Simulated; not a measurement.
According to the unnamed program at the r²SCAN level (PAW), GeO2 in the rutile structure (P4_2/mnm) relaxes to a = 4.412 Å, c = 2.871 Å. Ge has 6 nearest neighbours from 1.88 Å (octahedral); O has 3 nearest neighbours from 1.88 Å (trigonal planar). Its formation energy from the elements is -172 kJ/mol of atoms, with no fitted shifts.

It is gapped at this level: 2.49 eV (direct). The valence maximum lies at Γ and the conduction minimum at Γ.

Measured, for comparison: gap (eV) 4.68 [direct (forbidden), UV absorption; temperature not stated; as given in Kelsey A. Mengle, Sieun Chae, Emmanouil Kioupakis, Journal of Applied Physics (2019), arXiv:1905.10301] against 2.49 (no spin–orbit coupling); a (Å) 4.397 [temperature not stated; as given in Shoichiro Saito, Tomoya Ono, Japanese Journal of Applied Physics (2011), arXiv:1008.4998] against 4.412; c (Å) 2.862 [room temperature; as given in Zenji Hiroi, Progress in Solid State Chemistry (2015), arXiv:1503.02262] against 2.871. The calculation is for a static lattice.

The cell was relaxed with r²SCAN under the symmetry of its start. The references are the lowest solids computed at this level, not always the standard phases (solids in place of the gases). Scalar-relativistic: spin–orbit coupling is off unless named, which matters more the heavier the elements.

Potentials: the earlier of the program's two PAW sets. The files were generated under PBE; for other functionals the program regenerates the frozen cores, and for LDA and PBEsol the local potential too.
